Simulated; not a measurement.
# NH3O (triplet): correlated methods under varied settings at distance N1–H4 along a hydrogen transfer = 0.942 Å

What do other methods and options give for NH3O (triplet) at this geometry, and how long do they take?

The runs use an electronic-structure code, Gaussian basis; the settings change from run to run.

2 further runs of the same task are left out: 2 that didn't finish.

## 1. What is computed

The geometry derives from fragments relaxed apart (PBE0/def2-TZVP) and kept rigid, so it is no stationary point. A hydrogen atom is moved between rigid fragments.

5 atoms, charge 0, spin multiplicity 3.

Atoms are counted from 1 here; the program's logs count them from 0.

Bond lengths: N1–H2 1.012 Å, N1–H3 1.012 Å, N1–H4 0.942 Å. Angles: H2–N1–H3 107.1°, H2–N1–H4 107.1°, H3–N1–H4 107.1°.

Coordinates:

```
N    -1.2521   -0.0173   -0.0269
H    -1.5494    0.9506   -0.0269
H    -1.5494   -0.4196    0.8534
H    -0.3101   -0.0173   -0.0269
O     1.3109   -0.0173   -0.0269
```

## 2. BCCD on UHF/def2-SVP

in.yaml

```yaml
crystal:
  periodic: [false, false, false]
  atoms:
    - {symbol: N, position_ang: [-1.252097, -0.017258, -0.026862]}
    - {symbol: H, position_ang: [-1.549377, 0.950575, -0.026861]}
    - {symbol: H, position_ang: [-1.549376, -0.419557, 0.853398]}
    - {symbol: H, position_ang: [-0.310097, -0.017258, -0.026862]}
    - {symbol: O, position_ang: [1.310903, -0.017257, -0.026862]}
basis:
  gaussian: {orbitals: def2-SVP}
magnetization: {spin_polarized: true, initial_magnetization: 2}
correlation: {method: bccd, electrons: outside_noble_gas}
```

Run with:

```
> dft run in.yaml --threads 1 --pin off --events-out ev --progress --plain --max-ram 2393MiB
```

What it wrote:

```text
Functional definition: HF
  name "HF"
  cite "Fock, Z. Phys. 61, 126 (1930) doi:10.1007/BF01340294"
  parent pbe
  exchange = exact_x
  correlation = 0
425 factors; integrals over basis functions are off by at most 1.5e-3 eV
mean field evaluation 1: about -3558.1822 eV, gradient 1.9e1 eV
mean field evaluation 2: about -3558.2186 eV, gradient 1.9e1 eV
mean field evaluation 4: about -3560.4219 eV, gradient 3.1e0 eV
mean field evaluation 8: about -3560.5627 eV, gradient 2.2e-1 eV
mean field evaluation 16: about -3560.5636 eV, gradient 1.4e-6 eV
mean field evaluation 32: about -3560.5636 eV, gradient 4.4e-4 eV
mean field evaluation 64: about -3560.5394 eV, gradient 1.1e-2 eV
mean field evaluation 96: about -3560.4649 eV, gradient 5.4e0 eV
mean field evaluation 128: about -3560.5382 eV, gradient 2.2e-1 eV
mean field evaluation 160: about -3560.5394 eV, gradient 6.3e-3 eV
mean field evaluation 192: about -3560.4713 eV, gradient 1.5e-2 eV
mean field evaluation 224: about -3557.0685 eV, gradient 3.2e0 eV
mean field evaluation 256: about -3560.4531 eV, gradient 2.3e0 eV
mean field evaluation 288: about -3560.5151 eV, gradient 8.0e-2 eV
mean field evaluation 320: about -3556.2930 eV, gradient 7.3e-1 eV
mean field evaluation 352: about -3560.5636 eV, gradient 6.0e-3 eV
mean field -3560.56363880 eV, -130.8483002893 hartree, gradient 1.4e-6 eV, S^2 2.006924; 12 other end points of the search recorded, 0 dependent functions left out
determinant -3560.56363880 eV, -130.8483002893 hartree, with singles and doubles -3569.32954336 eV, -131.1704413400 hartree
determinant -3560.53938163 eV, -130.8474088545 hartree, with singles and doubles -3569.29960998 eV, -131.1693413085 hartree
determinant -3560.47013889 eV, -130.8448642307 hartree, with singles and doubles -3569.18990189 eV, -131.1653096105 hartree
determinant -3560.56363880 eV, -130.8483002893 hartree, with singles and doubles -3569.33054427 eV, -131.1704781227 hartree
determinant -3560.53938163 eV, -130.8474088545 hartree, with singles and doubles -3569.30120345 eV, -131.1693998674 hartree
determinant -3560.47013889 eV, -130.8448642307 hartree, with singles and doubles -3569.18842222 eV, -131.1652552338 hartree
2 core orbitals not correlated: weight in the atoms' cores, before any rotation towards them, 1.000 or more for the frozen orbitals, at most 0.000 for the correlated occupied ones
reference -3560.56363880 eV, -130.8483002893 hartree; 8, 6 occupied and 33, 35 virtual orbitals, 425 factors
second order -7.91600096 eV of doubles, -0.00000000 eV of singles
cycle   1  -8.75893011 eV  change    8.0e-3 eV  update   1.7e-3
cycle   2  -8.75914054 eV  change   -2.1e-4 eV  update   4.2e-4
cycle   3  -8.75884473 eV  change    3.0e-4 eV  update   2.4e-4
cycle   4  -8.75885828 eV  change   -1.4e-5 eV  update   1.2e-4
cycle   5  -8.75888716 eV  change   -2.9e-5 eV  update   6.5e-5
cycle   6  -8.75887758 eV  change    9.6e-6 eV  update   3.4e-5
cycle   7  -8.75886893 eV  change    8.7e-6 eV  update   1.7e-5
Total energy: -3569.32250773 eV, -131.1701827856 hartree
```

Run time: 6 s. Hardware: 1 thread of Intel Xeon Platinum 8488C, shared host.

From the report: ⟨S²⟩ of the determinant 2.007 (pure triplet: 2.00); correlation -8.7589 eV; largest double amplitude 0.05.

## 3. CCSD(T) on UHF/def2-SVP

in.yaml: that of step 2 with these lines changed.

```diff
@@ -11,2 +11,2 @@
 magnetization: {spin_polarized: true, initial_magnetization: 2}
-correlation: {method: bccd, electrons: outside_noble_gas}
+correlation: {method: ccsd_t, electrons: valence}
```

The command is unchanged.

What it wrote:

```text
Functional definition: HF
  name "HF"
  cite "Fock, Z. Phys. 61, 126 (1930) doi:10.1007/BF01340294"
  parent pbe
  exchange = exact_x
  correlation = 0
425 factors; integrals over basis functions are off by at most 1.5e-3 eV
mean field evaluation 1: about -3558.1822 eV, gradient 1.9e1 eV
mean field evaluation 2: about -3558.2186 eV, gradient 1.9e1 eV
mean field evaluation 4: about -3560.4219 eV, gradient 3.1e0 eV
mean field evaluation 8: about -3560.5627 eV, gradient 2.2e-1 eV
mean field evaluation 16: about -3560.5636 eV, gradient 1.4e-6 eV
mean field evaluation 32: about -3560.5636 eV, gradient 4.4e-4 eV
mean field evaluation 64: about -3560.5394 eV, gradient 1.1e-2 eV
mean field evaluation 96: about -3560.4649 eV, gradient 5.4e0 eV
mean field evaluation 128: about -3560.5382 eV, gradient 2.2e-1 eV
mean field evaluation 160: about -3560.5394 eV, gradient 6.3e-3 eV
mean field evaluation 192: about -3560.4713 eV, gradient 1.5e-2 eV
mean field evaluation 224: about -3557.0685 eV, gradient 3.2e0 eV
mean field evaluation 256: about -3560.4531 eV, gradient 2.3e0 eV
mean field evaluation 288: about -3560.5151 eV, gradient 8.0e-2 eV
mean field evaluation 320: about -3556.2930 eV, gradient 7.3e-1 eV
mean field evaluation 352: about -3560.5636 eV, gradient 6.0e-3 eV
mean field -3560.56363880 eV, -130.8483002893 hartree, gradient 1.4e-6 eV, S^2 2.006924; 12 other end points of the search recorded, 0 dependent functions left out
determinant -3560.56363880 eV, -130.8483002893 hartree, with singles and doubles -3569.32954336 eV, -131.1704413400 hartree
determinant -3560.53938163 eV, -130.8474088545 hartree, with singles and doubles -3569.29960998 eV, -131.1693413085 hartree
determinant -3560.47013889 eV, -130.8448642307 hartree, with singles and doubles -3569.18990189 eV, -131.1653096105 hartree
determinant -3560.56363880 eV, -130.8483002893 hartree, with singles and doubles -3569.33054427 eV, -131.1704781227 hartree
determinant -3560.53938163 eV, -130.8474088545 hartree, with singles and doubles -3569.30120345 eV, -131.1693998674 hartree
determinant -3560.47013889 eV, -130.8448642307 hartree, with singles and doubles -3569.18842222 eV, -131.1652552338 hartree
2 core orbitals not correlated: weight in the atoms' cores, before any rotation towards them, 1.000 or more for the frozen orbitals, at most 0.000 for the correlated occupied ones
reference -3560.56363880 eV, -130.8483002893 hartree; 8, 6 occupied and 33, 35 virtual orbitals, 425 factors
second order -7.91600096 eV of doubles, -0.00000000 eV of singles
cycle   1  -8.76690955 eV  change   -4.1e-6 eV  update   3.6e-6
perturbative correction -0.13802408 eV, -0.0050722912 hartree
Total energy: -3569.46857243 eV, -131.1755505640 hartree
```

Wall time 7 s (1 thread of Intel Xeon Platinum 8488C, shared host).

From the report: ⟨S²⟩ of the determinant 2.007 (pure triplet: 2.00); correlation -8.9049 eV; T1 0.011; largest double amplitude 0.05.

## 4. BCCD on UHF/6-31G*

in.yaml: that of step 3 with these lines changed.

```diff
@@ -9,4 +9,6 @@
 basis:
-  gaussian: {orbitals: def2-SVP}
+  gaussian: {orbitals: "6-31G*"}
 magnetization: {spin_polarized: true, initial_magnetization: 2}
-correlation: {method: ccsd_t, electrons: valence}
+correlation: {method: bccd, electrons: outside_noble_gas}
+scf: {lower_state_search: light}
+output: {forces: true}
```

The command is unchanged.

What it wrote:

```text
Functional definition: HF
  name "HF"
  cite "Fock, Z. Phys. 61, 126 (1930) doi:10.1007/BF01340294"
  parent pbe
  exchange = exact_x
  correlation = 0
357 factors; integrals over basis functions are off by at most 5.5e-4 eV
mean field evaluation 1: about -3560.8942 eV, gradient 1.8e1 eV
mean field evaluation 2: about -3560.8945 eV, gradient 1.8e1 eV
mean field evaluation 4: about -3563.0922 eV, gradient 3.3e0 eV
mean field evaluation 8: about -3563.2607 eV, gradient 2.5e-1 eV
mean field evaluation 16: about -3563.2286 eV, gradient 1.1e0 eV
mean field evaluation 32: about -3561.4064 eV, gradient 1.5e1 eV
mean field evaluation 64: about -3563.2399 eV, gradient 2.8e-2 eV
mean field evaluation 96: about -3563.2398 eV, gradient 2.0e0 eV
mean field evaluation 128: about -3563.2369 eV, gradient 1.8e-5 eV
mean field evaluation 160: about -3563.1644 eV, gradient 5.5e-2 eV
mean field evaluation 192: about -3563.2369 eV, gradient 3.2e-3 eV
mean field evaluation 224: about -3563.1636 eV, gradient 1.6e-4 eV
mean field evaluation 256: about -3561.1202 eV, gradient 9.4e0 eV
mean field evaluation 288: about -3559.0402 eV, gradient 1.4e0 eV
mean field evaluation 320: about -3559.2665 eV, gradient 2.0e0 eV
mean field -3563.26183915 eV, -130.9474573232 hartree, gradient 1.4e-6 eV, S^2 2.007284; 12 other end points of the search recorded, 0 dependent functions left out
determinant -3563.26183915 eV, -130.9474573232 hartree, with singles and doubles -3571.40556264 eV, -131.2467336414 hartree
determinant -3563.23693825 eV, -130.9465422321 hartree, with singles and doubles -3571.37464310 eV, -131.2455973691 hartree
determinant -3563.16363861 eV, -130.9438485200 hartree, with singles and doubles -3571.25671011 eV, -131.2412634118 hartree
determinant -3563.26183915 eV, -130.9474573232 hartree, with singles and doubles -3571.40637973 eV, -131.2467636688 hartree
determinant -3563.23693825 eV, -130.9465422321 hartree, with singles and doubles -3571.37616421 eV, -131.2456532689 hartree
determinant -3563.16363861 eV, -130.9438485200 hartree, with singles and doubles -3571.25513037 eV, -131.2412053573 hartree
2 core orbitals not correlated: weight in the atoms' cores, before any rotation towards them, 1.000 or more for the frozen orbitals, at most 0.000 for the correlated occupied ones
reference -3563.26183915 eV, -130.9474573232 hartree; 8, 6 occupied and 26, 28 virtual orbitals, 357 factors
second order -7.30448461 eV of doubles, -0.00000000 eV of singles
cycle   1  -8.13607052 eV  change    8.5e-3 eV  update   2.0e-3
cycle   2  -8.13563654 eV  change    4.3e-4 eV  update   4.6e-4
cycle   3  -8.13546727 eV  change    1.7e-4 eV  update   3.0e-4
cycle   4  -8.13545927 eV  change    8.0e-6 eV  update   1.6e-4
cycle   5  -8.13550412 eV  change   -4.5e-5 eV  update   9.9e-5
cycle   6  -8.13549378 eV  change    1.0e-5 eV  update   5.1e-5
cycle   7  -8.13548249 eV  change    1.1e-5 eV  update   2.0e-5
cycle   8  -8.13548651 eV  change   -4.0e-6 eV  update   9.8e-6
cycle   9  -8.13548726 eV  change   -7.5e-7 eV  update   3.2e-6
cycle  10  -8.13548702 eV  change    2.3e-7 eV  update   1.3e-6
cycle  11  -8.13548674 eV  change    2.8e-7 eV  update   4.4e-7
cycle  12  -8.13548674 eV  change    1.2e-9 eV  update   2.3e-7
cycle  13  -8.13548679 eV  change   -5.3e-8 eV  update   1.2e-7
cycle  14  -8.13548679 eV  change  -1.6e-10 eV  update   6.8e-8
cycle  15  -8.13548673 eV  change    6.1e-8 eV  update   3.8e-8
cycle  16  -8.13548673 eV  change   6.4e-11 eV  update   2.2e-8
cycle  17  -8.13548672 eV  change    3.5e-9 eV  update   1.3e-8
cycle  18  -8.13548673 eV  change   -7.4e-9 eV  update   8.8e-9
the calculation of the forces begins
the multipliers restart with 30 DIIS vectors
Total energy: -3571.39732588 eV, -131.2464309461 hartree
Atom 0 at    -1.252097    -0.017258    -0.026862 Å, force    -4.388734    -0.075534    -0.117567 eV/Å
Atom 1 at    -1.549377     0.950575    -0.026861 Å, force    -0.153798     0.234998     0.008620 eV/Å
Atom 2 at    -1.549376    -0.419557     0.853398 Å, force    -0.153797    -0.089841     0.217317 eV/Å
Atom 3 at    -0.310097    -0.017258    -0.026862 Å, force     3.378777    -0.083046    -0.129264 eV/Å
Atom 4 at     1.310903    -0.017257    -0.026862 Å, force     1.317552     0.013424     0.020894 eV/Å
Dipole moment:     0.120167     0.197977     0.308154 e Å
```

Run time: 24 s. Hardware: 1 thread of Intel Xeon Platinum 8488C, shared host.

From the report: ⟨S²⟩ of the determinant 2.007 (pure triplet: 2.00); correlation -8.1355 eV; largest double amplitude 0.04.

## 5. CCSD(T) on ROHF/def2-SVP

in.yaml: that of step 4 with these lines changed.

```diff
@@ -9,6 +9,6 @@
 basis:
-  gaussian: {orbitals: "6-31G*"}
-magnetization: {spin_polarized: true, initial_magnetization: 2}
-correlation: {method: bccd, electrons: outside_noble_gas}
-scf: {lower_state_search: light}
+  gaussian: {orbitals: def2-SVP}
+magnetization: {spin_polarized: false, initial_magnetization: 2}
+correlation: {method: ccsd_t, electrons: outside_noble_gas}
+scf: {lower_state_search: off}
 output: {forces: true}
```

The command is unchanged.

What it wrote:

```text
Functional definition: HF
  name "HF"
  cite "Fock, Z. Phys. 61, 126 (1930) doi:10.1007/BF01340294"
  parent pbe
  exchange = exact_x
  correlation = 0
these checks for a lower state are left out or cut short: starts, cluster_reference, orbital_swaps, neighbouring_geometries, increment
425 factors; integrals over basis functions are off by at most 1.5e-3 eV
mean field evaluation 1: about -3557.6976 eV, gradient 2.3e1 eV
mean field evaluation 2: about -3557.7307 eV, gradient 2.3e1 eV
mean field evaluation 4: about -3560.3136 eV, gradient 3.8e0 eV
mean field evaluation 8: about -3560.3974 eV, gradient 1.2e0 eV
mean field evaluation 16: about -3560.4125 eV, gradient 1.2e-6 eV
mean field -3560.41249082 eV, -130.8427457035 hartree, gradient 1.2e-6 eV, S^2 2.000000; 0 other end points of the search recorded, 0 dependent functions left out
2 core orbitals not correlated: weight in the atoms' cores, before any rotation towards them, 1.000 or more for the frozen orbitals, at most 0.000 for the correlated occupied ones
reference -3560.41249082 eV, -130.8427457035 hartree; 8, 6 occupied and 33, 35 virtual orbitals, 425 factors
second order -7.95572672 eV of doubles, -0.10434764 eV of singles
cycle   1  -8.68743202 eV  change   -6.3e-1 eV  update   4.8e-2
cycle   2  -8.88680746 eV  change   -2.0e-1 eV  update   1.6e-2
cycle   3  -8.91300605 eV  change   -2.6e-2 eV  update   9.6e-3
cycle   4  -8.91433450 eV  change   -1.3e-3 eV  update   5.3e-3
cycle   5  -8.91451136 eV  change   -1.8e-4 eV  update   3.4e-3
cycle   6  -8.91562332 eV  change   -1.1e-3 eV  update   1.6e-3
cycle   7  -8.91561655 eV  change    6.8e-6 eV  update   6.5e-4
cycle   8  -8.91569287 eV  change   -7.6e-5 eV  update   3.1e-4
cycle   9  -8.91567725 eV  change    1.6e-5 eV  update   9.7e-5
cycle  10  -8.91567401 eV  change    3.2e-6 eV  update   5.6e-5
cycle  11  -8.91570105 eV  change   -2.7e-5 eV  update   2.6e-5
cycle  12  -8.91570481 eV  change   -3.8e-6 eV  update   1.6e-5
cycle  13  -8.91570443 eV  change    3.8e-7 eV  update   6.9e-6
cycle  14  -8.91570026 eV  change    4.2e-6 eV  update   2.8e-6
cycle  15  -8.91569891 eV  change    1.3e-6 eV  update   8.1e-7
cycle  16  -8.91569926 eV  change   -3.5e-7 eV  update   2.3e-7
cycle  17  -8.91569932 eV  change   -5.4e-8 eV  update   1.1e-7
cycle  18  -8.91569935 eV  change   -3.1e-8 eV  update   3.9e-8
cycle  19  -8.91569934 eV  change    7.6e-9 eV  update   2.2e-8
cycle  20  -8.91569935 eV  change   -7.0e-9 eV  update   1.4e-8
cycle  21  -8.91569935 eV  change   -1.7e-9 eV  update   1.0e-8
perturbative correction -0.13890927 eV, -0.0051048215 hartree
the calculation of the forces begins
the multipliers restart with 30 DIIS vectors
Total energy: -3569.46709944 eV, -131.1754964329 hartree
Atom 0 at    -1.252097    -0.017258    -0.026862 Å, force    -4.569094    -0.231825    -0.360834 eV/Å
Atom 1 at    -1.549377     0.950575    -0.026861 Å, force    -0.111269     0.304285     0.071886 eV/Å
Atom 2 at    -1.549376    -0.419557     0.853398 Å, force    -0.111268    -0.061101     0.306633 eV/Å
Atom 3 at    -0.310097    -0.017258    -0.026862 Å, force     3.676465    -0.023741    -0.036956 eV/Å
Atom 4 at     1.310903    -0.017257    -0.026862 Å, force     1.115166     0.012382     0.019271 eV/Å
Dipole moment:     0.104384     0.177145     0.275728 e Å
Checks for a lower state left out: starts, cluster_reference, orbital_swaps, neighbouring_geometries, increment
```

Run time: 25 s. Hardware: 1 thread of Intel Xeon Platinum 8488C, shared host.

From the report: correlation -9.0546 eV; T1 0.015; largest double amplitude 0.05.

## 6. All runs side by side

```
                   level         correlated  functions  energy (eV)  time
    BCCD on UHF/def2-SVP  outside noble gas         43   -3569.3225   6 s
 CCSD(T) on UHF/def2-SVP            valence         43   -3569.4686   7 s
      BCCD on UHF/6-31G*  outside noble gas         36   -3571.3973  24 s
CCSD(T) on ROHF/def2-SVP  outside noble gas         43   -3569.4671  25 s
```

## 7. Outcome

```
quantity                           value
    runs                               4
quickest       BCCD on UHF/def2-SVP, 6 s
 slowest  CCSD(T) on ROHF/def2-SVP, 25 s
```

What this shows: Total energies in different bases, with other cores or another treatment of relativity can't be set against each other. CCSD(T) on ROHF/def2-SVP took 4 times as long as BCCD on UHF/def2-SVP; the jobs differ in more than the method.
